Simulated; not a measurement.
# MgF radical: energies up the ladder

Aim: energies up the ladder, for MgF radical, with the cost of each level. Spin multiplicity 2.

Method: the levels named in each step.

**What was measured.**

The optical data come from laser-induced fluorescence of MgF in cryogenic buffer gas beams [1][2], with the source cell cooled to 2.7 K in one of the experiments [1]. For ²⁴MgF, the 0–0 origin of A ²Π – X ²Σ⁺, defined as E₀(A) − γ/2, is 834855315.2 ± 20 MHz, the standard deviation of the fit being 3 MHz [1]. The P₁(1)/Q₁₂(1) feature, from X (v=0, N=1) to A ²Π₁/₂ (v=0, J=1/2), lies at 834294.32 ± 0.55 GHz [2]. The two do not conflict: the origin refers to the centre of the spin-orbit pair, and the line to its lower component. The spin-orbit and spin-rotation constants are strongly correlated in the fit, which fixes their sum, A + γ, at 1091346 ± 3 MHz [1]. The B ²Σ⁺ (v=0) state has its origin T₀ at 1114851907 ± 3 MHz, the uncertainty being the standard error of the fit [2].

The v=0 rotational constants are 15496.8125 MHz for X, from earlier millimetre-wave work quoted in [1], 15788.2 ± 0.3 MHz for A [1] and 16066.9 ± 0.8 MHz for B [2]. For A ²Π₁/₂ (v=1), a comparison of three spectral features gives 15430 ± 40 MHz, with the relative laser frequency dominating the uncertainty [2]. This constant is given for the ²Π₁/₂ component alone, whose effective value is lowered by the rotational mixing of the two spin-orbit components, so its difference from the v=0 constant of the whole ²Π state should not be read as a purely vibrational effect.

The ¹⁹F hyperfine constants of X (v=0) are b_F = 214.2 MHz and c = 178.5 MHz, also quoted from the earlier work, which used b = b_F − c/3 [1]. In B (v=0) they are b_F = 443 ± 18 MHz and c = 653 ± 56 MHz [2]. For A (v=0) the fit gives a = 109 ± 6 MHz, d = 135 ± 7 MHz and the combination b_F + 2c/3 = −52 ± 14 MHz [1]; the last is not a Fermi contact term alone.

Stark shifts of rotational lines in the A–X spectrum give permanent electric dipole moments for ²⁴MgF of 2.88 ± 0.20 D in X and 3.20 ± 0.22 D in A [1].

Sources

[1] "Hyperfine resolved optical spectroscopy of the A$^2\Pi \leftarrow $X$^2\Sigma^+$ transition in MgF" (2021, arXiv:2112.06555)
[2] "Spectroscopy of laser cooling transitions in MgF" (2024, arXiv:2403.11785)

Compared below:

From “Radiative Decay Rate and Branching Fractions of MgF”, 2023, arxiv:2303.16276, for the gas of FMg: rotational constant 0.519273 ± 0.000000042 cm⁻¹.

From “Hyperfine resolved optical spectroscopy of the A^2\Pi \leftarrow X^2\Sigma^+ transition in MgF”, 2021, arxiv:2112.06555, for the gas of FMg: dipole moment 2.88 ± 0.2 D.

The results are compared with them further down.

## Step 1: The structure to begin with

Bond lengths: F1–Mg2 1.731 Å.

Structure file:

```xyz
2

F     0.0000    0.0000    0.0000
Mg    0.0000    0.0000    1.7312
```

## Step 2: A rough first relaxation, PBE-D4/def2-SVP

Contents of input.yaml:

```yaml
crystal:
  periodic: [false, false, false]
  atoms:
    - { symbol: F, position_ang: [0.0, 0.0, 0.0] }
    - { symbol: Mg, position_ang: [0.0, 0.0, 1.73123] }
magnetization:
  spin_polarized: true
  initial_magnetization: 1
basis:
  gaussian: { orbitals: def2-SVP }
hamiltonian:
  xc: pbe
  dispersion: d4
relax:
  f_tol: 0.03
  max_steps: 200
```

Run with:

```sh
$ dft run input.yaml --threads 1 --pin off --max-ram 2560MiB --backend cpu --events-out ev --progress --plain --runs-dir out
```

What it wrote, cut to the lines that bear on the results:

```text
Warning: RAYON_NUM_THREADS=1 ignored (pool sized by the plan → 1); use --threads N
[...]
Functional definition: PBE
[...]
327 factors; their error is unknown
[...]
mean field -8152.14717313 eV, -299.5858828889 hartree, gradient 2.3e-5 eV, S^2 0.750299; 0 other end points of the search recorded, 0 dependent functions left out
[...]
reference -8152.14721589 eV, -299.5858844600 hartree; 11, 10 occupied and 21, 22 virtual orbitals, 327 factors
relax step   1: F+E_penalty+E_count = -8152.16435142 eV  Δ(F+E_penalty+E_count) = +0.000e0 eV  max|allowed force component| = 1.160e0 eV/Å  Δτ_max = 0.0000 Å  (23 SCF iters, accepted)
[...]
relax step   3: F+E_penalty+E_count = -8152.19397105 eV  Δ(F+E_penalty+E_count) = -1.060e-2 eV  max|allowed force component| = 5.314e-2 eV/Å  Δτ_max = 0.0149 Å  (21 SCF iters, accepted)
[...]
relax step   4: F+E_penalty+E_count = -8152.19404461 eV  Δ(F+E_penalty+E_count) = -7.355e-5 eV  max|allowed force component| = 5.775e-4 eV/Å  Δτ_max = 0.0014 Å  (16 SCF iters, accepted)
327 factors; their error is unknown
[...]
mean field -8152.17695866 eV, -299.5869774868 hartree, gradient 5.8e-5 eV, S^2 0.750322; 1 other end points of the search recorded, 0 dependent functions left out
[...]
reference -8152.17700148 eV, -299.5869790602 hartree; 11, 10 occupied and 21, 22 virtual orbitals, 327 factors
Total energy: -8152.19408742 eV, -299.5876069571 hartree
Atom 0 at     0.000000    -0.000000    -0.026755 Å, force    -0.000000    -0.000000     0.000577 eV/Å
Atom 1 at    -0.000000     0.000000     1.757985 Å, force     0.000000     0.000000    -0.000577 eV/Å
Dipole moment:    -0.000000     0.000000     0.618544 e Å
```

It took 12 s on 1 thread of AMD EPYC (Zen 3), shared host; peak memory 0.1 GiB.

Relaxation path:

| step | E - E(step 1) (eV) | largest force component (eV/Å) |
| --- | --- | --- |
| 1 | 0.0000 | 1.1601 |
| 2 | -0.0190 | 0.6719 |
| 3 | -0.0296 | 0.0531 |
| 4 | -0.0297 | 0.0006 |

Step 1 is the start.

Before: Bond lengths: F1–Mg2 1.731 Å.

After: Bond lengths: F1–Mg2 1.785 Å.

## Step 3: Relaxation, PBE0-D4/def2-TZVPP

Contents of input.yaml:

```yaml
crystal:
  periodic: [false, false, false]
  atoms:
    - { symbol: F, position_ang: [0.0, 0.0, -0.02675486] }
    - { symbol: Mg, position_ang: [0.0, 0.0, 1.75798486] }
magnetization:
  spin_polarized: true
  initial_magnetization: 1
basis:
  gaussian: { orbitals: def2-TZVPP }
hamiltonian:
  xc: pbe0
  dispersion: d4
relax:
  f_tol: 0.002
  max_steps: 150
```

Run with:

```sh
$ dft run input.yaml --threads 1 --pin off --max-ram 2560MiB --backend cpu --events-out ev --progress --plain --runs-dir out
```

What it wrote, cut to the lines that bear on the results:

```text
Warning: RAYON_NUM_THREADS=1 ignored (pool sized by the plan → 1); use --threads N
[...]
Functional definition: PBE0
[...]
444 factors; their error is unknown
[...]
mean field -8157.97141768 eV, -299.7999199283 hartree, gradient 4.3e-5 eV, S^2 0.750341; 0 other end points of the search recorded, 0 dependent functions left out
[...]
reference -8157.97144962 eV, -299.7999211019 hartree; 11, 10 occupied and 52, 53 virtual orbitals, 444 factors
relax step   1: F+E_penalty+E_count = -8157.98546782 eV  Δ(F+E_penalty+E_count) = +0.000e0 eV  max|allowed force component| = 3.798e-1 eV/Å  Δτ_max = 0.0000 Å  (26 SCF iters, accepted)
[...]
relax step   3: F+E_penalty+E_count = -8157.98951753 eV  Δ(F+E_penalty+E_count) = -1.511e-3 eV  max|allowed force component| = 9.612e-3 eV/Å  Δτ_max = 0.0066 Å  (28 SCF iters, accepted)
[...]
relax step   4: F+E_penalty+E_count = -8157.98951992 eV  Δ(F+E_penalty+E_count) = -2.388e-6 eV  max|allowed force component| = 9.652e-4 eV/Å  Δτ_max = 0.0003 Å  (19 SCF iters, accepted)
444 factors; their error is unknown
mean field -8157.97544237 eV, -299.8000678329 hartree, gradient 2.7e-5 eV, S^2 0.750330; 1 other end points of the search recorded, 0 dependent functions left out
[...]
reference -8157.97547437 eV, -299.8000690087 hartree; 11, 10 occupied and 52, 53 virtual orbitals, 444 factors
Total energy: -8157.98955191 eV, -299.8005863489 hartree
Atom 0 at     0.000000    -0.000000    -0.016300 Å, force    -0.000000    -0.000000     0.000965 eV/Å
Atom 1 at    -0.000000     0.000000     1.747530 Å, force     0.000000     0.000000    -0.000965 eV/Å
Dipole moment:    -0.000000    -0.000000     0.672566 e Å
```

Wall time 19 s (1 thread of AMD EPYC (Zen 3), shared host); peak memory 0.12 GiB.

Step by step:

```
step  E - E(step 1) (eV)  largest force component (eV/Å)
   1              0.0000                          0.3798
   2             -0.0025                          0.2354
   3             -0.0041                          0.0096
   4             -0.0041                          0.0010
```

Step 1 is the start.

Before: Bond lengths: F1–Mg2 1.785 Å.

After: Bond lengths: F1–Mg2 1.764 Å.

## Step 4: Frequencies, PBE0-D4/def2-TZVPP

Contents of input.yaml:

```yaml
crystal:
  periodic: [false, false, false]
  atoms:
    - { symbol: F, position_ang: [0.0, 0.0, -0.01629969] }
    - { symbol: Mg, position_ang: [0.0, 0.0, 1.74752969] }
magnetization:
  spin_polarized: true
  initial_magnetization: 1
basis:
  gaussian: { orbitals: def2-TZVPP }
hamiltonian:
  xc: pbe0
  dispersion: d4
phonons: {}
```

Run with:

```sh
$ dft run input.yaml --threads 1 --pin off --max-ram 2560MiB --backend cpu --events-out ev --progress --plain --runs-dir out
```

What it wrote, cut to the lines that bear on the results:

```text
Warning: RAYON_NUM_THREADS=1 ignored (pool sized by the plan → 1); use --threads N
[...]
[... 1 set-up line as earlier in the session ...]
[...]
444 factors; their error is unknown
[...]
mean field -8157.97544237 eV, -299.8000678329 hartree, gradient 4.1e-5 eV, S^2 0.750330; 0 other end points of the search recorded, 0 dependent functions left out
[...]
reference -8157.97547437 eV, -299.8000690087 hartree; 11, 10 occupied and 52, 53 virtual orbitals, 444 factors
[...]
444 factors; their error is unknown
[...]
mean field -8157.97544237 eV, -299.8000678329 hartree, gradient 1.3e-7 eV, S^2 0.750330; 0 other end points of the search recorded, 0 dependent functions left out
[...]
reference -8157.97547437 eV, -299.8000690087 hartree; 11, 10 occupied and 52, 53 virtual orbitals, 444 factors
[...]
444 factors; their error is unknown
[...]
reference -8157.97547437 eV, -299.8000690087 hartree; 11, 10 occupied and 52, 53 virtual orbitals, 444 factors
[...]
444 factors; their error is unknown
mean field -8157.97538380 eV, -299.8000656803 hartree, gradient 1.2e-6 eV, S^2 0.750331; 0 other end points of the search recorded, 0 dependent functions left out
[...]
reference -8157.97541579 eV, -299.8000668559 hartree; 11, 10 occupied and 52, 53 virtual orbitals, 444 factors
[...]
444 factors; their error is unknown
[...]
mean field -8157.97538148 eV, -299.8000655949 hartree, gradient 1.4e-6 eV, S^2 0.750328; 0 other end points of the search recorded, 0 dependent functions left out
[...]
reference -8157.97541348 eV, -299.8000667710 hartree; 11, 10 occupied and 52, 53 virtual orbitals, 444 factors
Total energy: -8157.98955191 eV, -299.8005863489 hartree
Atom 0 at     0.000000     0.000000    -0.016300 Å, force    -0.000000    -0.000000     0.000966 eV/Å
Atom 1 at     0.000000     0.000000     1.747530 Å, force     0.000000     0.000000    -0.000966 eV/Å
Dipole moment:     0.000000     0.000000     0.672565 e Å
Vibrations: 698.19 cm⁻¹, zero-point energy 0.043282 eV
```

Run time: 30 s. Hardware: 1 thread of AMD EPYC (Zen 3), shared host; peak memory 0.12 GiB.

Harmonic frequencies (cm⁻¹; negative: imaginary): 698.

## Step 5: Single point, PBE-D4/def2-TZVPP

input.yaml, as its differences from that of step 4:

```diff
@@ -11,4 +11,3 @@
 hamiltonian:
-  xc: pbe0
+  xc: pbe
   dispersion: d4
-phonons: {}
```

Run with:

```sh
$ dft run input.yaml --threads 1 --pin off --max-ram 2560MiB --backend cpu --events-out ev --progress --plain --runs-dir out
```

What it wrote:

```text
Warning: RAYON_NUM_THREADS=1 ignored (pool sized by the plan → 1); use --threads N
Engine: dft, x86_64-unknown-linux-gnu
[... 1 set-up line as earlier in the session ...]
  parameter kappa = 0.804
  parameter beta = 0.06672455060314922
  exchange = pbe_x(kappa = kappa, mu = beta*pi^2/3)
  correlation = pbe_c(beta = beta)
444 factors; their error is unknown
mean field evaluation 1: about -8153.6152 eV, gradient 3.5e1 eV
mean field evaluation 2: about -7999.1189 eV, gradient 1.7e2 eV
mean field evaluation 4: about -8157.4823 eV, gradient 4.0e0 eV
mean field evaluation 8: about -8157.5335 eV, gradient 4.2e-2 eV
mean field -8157.53346049 eV, -299.7838252983 hartree, gradient 2.6e-5 eV, S^2 0.750314; 0 other end points of the search recorded, 0 dependent functions left out
reference -8157.53350231 eV, -299.7838268351 hartree; 11, 10 occupied and 52, 53 virtual orbitals, 444 factors
Total energy: -8157.55062381 eV, -299.7844560385 hartree
```

Run time: 3.8 s. Hardware: 1 thread of AMD EPYC (Zen 3), shared host; peak memory 0.11 GiB.

## Step 6: Single point, r2SCAN-D4/def2-TZVPP

input.yaml, as its differences from that of step 5:

```diff
@@ -11,3 +11,3 @@
 hamiltonian:
-  xc: pbe
+  xc: r2scan
   dispersion: d4
```

Run with:

```sh
$ dft run input.yaml --threads 1 --pin off --max-ram 2560MiB --backend cpu --events-out ev --progress --plain --runs-dir out
```

What it wrote:

```text
Warning: RAYON_NUM_THREADS=1 ignored (pool sized by the plan → 1); use --threads N
[... 1 set-up line as earlier in the session ...]
Functional definition: r2SCAN
  parameter k0 = 0.174
  parameter k1 = 0.065
  parameter a1 = 4.9479
  exchange = r2scan_x(k0 = k0, k1 = k1, a1 = a1)
  correlation = r2scan_c
444 factors; their error is unknown
mean field evaluation 1: about -8157.9773 eV, gradient 3.4e1 eV
mean field evaluation 2: about -8033.5675 eV, gradient 1.7e2 eV
mean field evaluation 4: about -8161.6270 eV, gradient 3.2e0 eV
mean field evaluation 8: about -8161.6558 eV, gradient 2.8e-2 eV
mean field -8161.65584121 eV, -299.9353199955 hartree, gradient 6.4e-5 eV, S^2 0.750614; 0 other end points of the search recorded, 0 dependent functions left out
reference -8161.65586232 eV, -299.9353207711 hartree; 11, 10 occupied and 52, 53 virtual orbitals, 444 factors
Total energy: -8161.65930440 eV, -299.9354472651 hartree
```

Wall time 6.4 s (1 thread of AMD EPYC (Zen 3), shared host); peak memory 0.13 GiB.

[end of part 1 of 2]
